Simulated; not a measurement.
According to the unnamed program at the LDA level (PAW), TlCl in the CsCl type structure (Pm-3m) relaxes to a = 3.694 Å. Tl has 8 nearest neighbours from 3.20 Å (cubic); Cl has 8 nearest neighbours from 3.20 Å (cubic). Its formation energy from the elements is -0.90 eV/atom, with no fitted shifts.

The Kohn–Sham gap is 1.57 eV (direct). The valence maximum lies at X and the conduction minimum at X (3 equivalent valleys). The electron mass is 0.12, 0.25, 0.25 mₑ (principal values). The hole mass is 0.17, 0.50, 0.50 mₑ (principal values).

The bulk modulus is 37.6 GPa. The relaxed-ion elastic constants in GPa are C11 = 55.0, C12 = 28.9, C44 = 14.6. The elastic constants imply a Debye temperature near 151 K. Perturbation theory gives ε∞ = 6.35. Letting the ions move raises it to ε0 = 43.9. Born charges are Tl +2.17, Cl -2.17 e. The phonon dispersion is stable (no imaginary branch). Without the LO–TO term the highest mode at Γ lies at 64 cm⁻¹.

Measured, for comparison: ε∞ 4.76 [room temperature; 300 K; as given in arXiv:1907.03971] against 6.35; ε0 32.6 [room temperature; 300 K; as given in arXiv:1907.03971] against 43.9; ΔH_f (eV/atom) -1.06 [room temperature; 298 K; as given in Amanda Wang, Ryan Kingsbury, Matthew McDermott et al., Scientific Reports (2021), doi:10.1038/s41598-021-94550-5] against -0.90. The calculation is for a static lattice.

The LDA relaxation kept the symmetry of its start. The volume moved by -15 % from the start of the relaxation. The volume fell by over 15 % from the filed cell, which may lack light atoms or belong to other conditions. The references are the lowest solids computed at this level, not always the standard phases (solids in place of the gases). Spin–orbit coupling is left out wherever it is not named.

Potentials: the later of the program's two PAW sets.
